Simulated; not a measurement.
A calculation on zinc-blende ZnSe returned lattice constant a 5.701 Å, formation enthalpy -0.876 eV/atom.

For reference: lattice constant a 5.668 Å (measured, room temperature, not corrected to a static lattice; as tabulated in Albrecht et al. (1997), arXiv:cond-mat/9706128); formation enthalpy -0.85 eV/atom (measured, 298 K, not corrected to a static lattice; as tabulated in Zhang et al. (2018), doi:10.1038/s41524-018-0065-z).

### Question
Which level of theory produced these numbers?
(A) r²SCAN+rVV10
(B) PBE-D4
(C) B3LYP (VWN-RPA form)
(D) HSE06

### Answer
D, HSE06

The others give: PBE-D4 5.659 Å, -0.680 eV/atom; r²SCAN+rVV10 5.640 Å, -0.828 eV/atom; B3LYP (VWN-RPA form) 5.782 Å, -0.914 eV/atom.

Unless a cell is named, each level is at its own relaxed cell (B3LYP (VWN-RPA form) 24.16, HSE06 23.16, PBE-D4 22.65, r²SCAN+rVV10 22.42 Å³/atom).

Caveats: exact exchange on metals is sensitive to the k mesh and can open a false gap (HSE06); the run warned that the count of filled bands differs between k points (HSE06). The program's density-functional and Hartree–Fock values are scalar-relativistic unless marked +SOC, with PAW data made under PBE.
